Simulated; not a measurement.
**BNH (doublet): correlated methods under varied settings at distance B1–N2 = 1.098 Å**

Aim: run BNH (doublet) at one geometry under a spread of methods and options, and see what each costs and gives.

Computed with an electronic-structure code, Gaussian basis. Level: the settings change from run to run.

24 further runs of the same task are left out: 5 for a known fault of the program, 16 that didn't finish, 3 set aside as unsound or not needed.

### 1 What is computed

The geometry derives from a PBE0/def2-TZVP stationary point (not a proven minimum). One bond is set to the value named and the two fragments are kept rigid.

3 atoms, charge 0, spin multiplicity 2.

Atoms are counted from 1 here; the program's logs count them from 0.

Bond lengths: B1–N2 1.098 Å, N2–H3 0.993 Å. Angles: B1–N2–H3 180.0°.

### 2 BCCD(T)/6-31G

File in.yaml:

```yaml
crystal:
  periodic: [false, false, false]
  atoms:
    - {symbol: B, position_ang: [0.000000, 0.000000, 1.062880]}
    - {symbol: N, position_ang: [0.000000, 0.000000, -0.035120]}
    - {symbol: H, position_ang: [0.000000, 0.000000, -1.027759]}
basis:
  gaussian: {orbitals: 6-31G}
magnetization: {spin_polarized: true, initial_magnetization: 1}
hamiltonian: {xc: {name: r2SCAN}, pseudopotentials: {relativity: scalar}}
correlation: {method: bccd_t, electrons: valence}
output: {forces: true}
```

Run with:

```
> dft run in.yaml --threads 1 --pin off --events-out ev --progress --plain --max-ram 2393MiB
```

Log, cut to the lines that bear on the results:

```text
Functional definition: r2SCAN
  name "r2SCAN"
  cite "Furness, Kaplan, Ning, Perdew & Sun, J. Phys. Chem. Lett. 11, 8208 (2020) doi:10.1021/acs.jpclett.0c02405"
  cite "Furness, Kaplan, Ning, Perdew & Sun, J. Phys. Chem. Lett. 11, 9248 (2020) doi:10.1021/acs.jpclett.0c03077"
  parent r2scan
[...]
290 factors; integrals over basis functions are off by at most 1.6e-4 eV
[...]
mean field -2177.85783238 eV, -80.0347991349 hartree, gradient 3.2e-6 eV, S^2 0.768030; 2 other end points of the search recorded, 0 dependent functions left out
2 core orbitals not correlated: weight in the atoms' cores, before any rotation towards them, 1.000 or more for the frozen orbitals, at most 0.000 for the correlated occupied ones
reference -2166.30101013 eV, -79.6100937507 hartree; 5, 4 occupied and 13, 14 virtual orbitals, 290 factors
second order -4.00839463 eV of doubles, -0.08215370 eV of singles
cycle   1  -4.03662324 eV  change    5.0e-2 eV  update   6.3e-2
[...]
cycle  12  -4.24766666 eV  change    1.4e-6 eV  update   1.1e-6
perturbative correction -0.13104039 eV, -0.0048156456 hartree
[...]
Total energy: -2170.67971718 eV, -79.7710082669 hartree
Relativity: scalar
Atom 0 at     0.000000     0.000000     1.062880 Å, force    -0.000000    -0.000000    21.163167 eV/Å
Atom 1 at     0.000000     0.000000    -0.035120 Å, force    -0.000000    -0.000000   -20.928312 eV/Å
Atom 2 at     0.000000     0.000000    -1.027759 Å, force     0.000000     0.000000    -0.234855 eV/Å
Dipole moment:     0.000000    -0.000000    -0.211548 e Å
```

Wall time 2.1 s (1 thread of Arm Neoverse V2, shared host).

From the report: ⟨S²⟩ of the determinant 0.768 (pure doublet: 0.75); correlation -4.3787 eV; largest double amplitude 0.07.

### 3 CCSD(T) on ROHF/6-31++G**

File in.yaml:

```yaml
crystal:
  periodic: [false, false, false]
  atoms:
    - {symbol: B, position_ang: [0.000000, 0.000000, 1.062880]}
    - {symbol: N, position_ang: [0.000000, 0.000000, -0.035120]}
    - {symbol: H, position_ang: [0.000000, 0.000000, -1.027759]}
basis:
  gaussian: {orbitals: "6-31++G**"}
magnetization: {spin_polarized: false, initial_magnetization: 1}
correlation: {method: ccsd_t, electrons: outside_noble_gas}
output: {forces: true}
```

Launched as before.

Log, cut to the lines that bear on the results:

```text
Functional definition: HF
  name "HF"
  cite "Fock, Z. Phys. 61, 126 (1930) doi:10.1007/BF01340294"
  parent pbe
[...]
396 factors; integrals over basis functions are off by at most 1.2e-3 eV
[...]
mean field -2166.45645611 eV, -79.6158062853 hartree, gradient 5.4e-7 eV, S^2 0.750000; 3 other end points of the search recorded, 0 dependent functions left out
[...]
2 core orbitals not correlated: weight in the atoms' cores, before any rotation towards them, 1.000 or more for the frozen orbitals, at most 0.000 for the correlated occupied ones
reference -2166.45645611 eV, -79.6158062853 hartree; 5, 4 occupied and 37, 38 virtual orbitals, 396 factors
second order -5.87243028 eV of doubles, -0.02658314 eV of singles
cycle   1  -6.03751465 eV  change   -1.4e-1 eV  update   5.9e-2
[...]
cycle  12  -6.25845700 eV  change    1.5e-6 eV  update   1.5e-6
perturbative correction -0.20396534 eV, -0.0074955878 hartree
[...]
Total energy: -2172.91887845 eV, -79.8532959257 hartree
Atom 0 at     0.000000     0.000000     1.062880 Å, force    -0.000000     0.000000    20.251804 eV/Å
Atom 1 at     0.000000     0.000000    -0.035120 Å, force     0.000000    -0.000000   -20.194331 eV/Å
Atom 2 at     0.000000     0.000000    -1.027759 Å, force    -0.000000     0.000000    -0.057473 eV/Å
Dipole moment:     0.000000    -0.000000    -0.170868 e Å
```

Wall time 2.2 s (1 thread of Arm Neoverse V2, shared host).

From the report: correlation -6.4624 eV; T1 0.022; largest double amplitude 0.05.

### 4 CCSDT/STO-3G

Edit in.yaml of step 3 so:

```diff
@@ -7,5 +7,5 @@
 basis:
-  gaussian: {orbitals: "6-31++G**"}
+  gaussian: {orbitals: STO-3G, point_charges: [{charge: -1.00, position_ang: [2.937, -0.234, 0.693]}]}
 magnetization: {spin_polarized: false, initial_magnetization: 1}
-correlation: {method: ccsd_t, electrons: outside_noble_gas}
-output: {forces: true}
+hamiltonian: {xc: {name: PBE0}}
+correlation: {method: ccsdt, electrons: outside_noble_gas}
```

Launched as before.

Log, cut to the lines that bear on the results:

```text
Functional definition: PBE0
  name "PBE0"
  cite "Adamo & Barone, J. Chem. Phys. 110, 6158 (1999) doi:10.1063/1.478522"
  cite "Perdew, Burke & Ernzerhof, Phys. Rev. Lett. 77, 3865 (1996) doi:10.1103/PhysRevLett.77.3865"
  parent pbe
[...]
168 factors; integrals over basis functions are off by at most 2.3e-8 eV
[...]
mean field -2147.25627894 eV, -78.9102127886 hartree, gradient 7.7e-6 eV, S^2 0.750000; 0 other end points of the search recorded, 0 dependent functions left out
[...]
2 core orbitals not correlated: weight in the atoms' cores, before any rotation towards them, 1.000 or more for the frozen orbitals, at most 0.000 for the correlated occupied ones
reference -2137.67249739 eV, -78.5580153127 hartree; 5, 4 occupied and 4, 5 virtual orbitals, 168 factors
second order -2.56051195 eV of doubles, -0.06545441 eV of singles
cycle   1  -2.75490315 eV  change   -1.3e-1 eV  update   8.1e-2
[...]
cycle  15  -3.14044728 eV  change    3.0e-7 eV  update   2.2e-7
Total energy: -2140.81294468 eV, -78.6734246217 hartree
```

Run time: 0.42 s. Hardware: 1 thread of Arm Neoverse V2, shared host.

From the report: correlation -3.1404 eV; T1 0.020; largest double amplitude 0.10. The orbitals are Kohn-Sham ones, so correlation energy and T1 don't compare with those on Hartree-Fock orbitals.

### 5 CCSDT on ROHF/6-31G

Edit in.yaml of step 4 so:

```diff
@@ -7,5 +7,5 @@
 basis:
-  gaussian: {orbitals: STO-3G, point_charges: [{charge: -1.00, position_ang: [2.937, -0.234, 0.693]}]}
+  gaussian: {orbitals: 6-31G}
 magnetization: {spin_polarized: false, initial_magnetization: 1}
-hamiltonian: {xc: {name: PBE0}}
 correlation: {method: ccsdt, electrons: outside_noble_gas}
+accuracy: high
```

Same command.

Log, cut to the lines that bear on the results:

```text
Functional definition: HF
  name "HF"
  cite "Fock, Z. Phys. 61, 126 (1930) doi:10.1007/BF01340294"
  parent pbe
[...]
464 factors; integrals over basis functions are off by at most 3.5e-9 eV
[...]
mean field -2165.39745596 eV, -79.5768887473 hartree, gradient 1.9e-8 eV, S^2 0.750000; 0 other end points of the search recorded, 0 dependent functions left out
2 core orbitals not correlated: weight in the atoms' cores, before any rotation towards them, 1.000 or more for the frozen orbitals, at most 0.000 for the correlated occupied ones
reference -2165.39745596 eV, -79.5768887473 hartree; 5, 4 occupied and 13, 14 virtual orbitals, 464 factors
second order -3.89941894 eV of doubles, -0.02751909 eV of singles
cycle   1  -4.00928167 eV  change   -8.1e-2 eV  update   7.6e-2
[...]
cycle  23  -4.39291753 eV  change  -2.2e-10 eV  update  7.2e-10
Total energy: -2169.79037349 eV, -79.7383254891 hartree
```

Wall time 1.4 s (1 thread of Arm Neoverse V2, shared host).

From the report: correlation -4.3929 eV; T1 0.024; largest double amplitude 0.07.

### 6 All runs side by side

Where basis and cores are those of an earlier FCI/6-31G run (-2169.7991 eV), and the state is the same kind, the miss against it is given.

```
                                                 level         correlated  functions  energy (eV)  from FCI (meV)    time
    BCCD(T)/6-31G (on r2SCAN orbitals, relativity set)            valence         20   -2170.6797                   2.1 s
                             CCSD(T) on ROHF/6-31++G**  outside noble gas         44   -2172.9189                   2.2 s
CCSDT/STO-3G (beside a point charge, on PBE0 orbitals)  outside noble gas         11   -2140.8129                  0.42 s
                                   CCSDT on ROHF/6-31G  outside noble gas         20   -2169.7904             8.7   1.4 s
```

### 7 Results

```
quantity                                                           value
    runs                                                               4
quickest  CCSDT/STO-3G (beside a point charge, on PBE0 orbitals), 0.42 s
 slowest                                CCSD(T) on ROHF/6-31++G**, 2.2 s
```

**Reading.** Total energies in different bases, with other cores or another treatment of relativity can't be set against each other. CCSD(T) on ROHF/6-31++G** took 5 times as long as CCSDT/STO-3G (beside a point charge, on PBE0 orbitals); the jobs differ in more than the method.
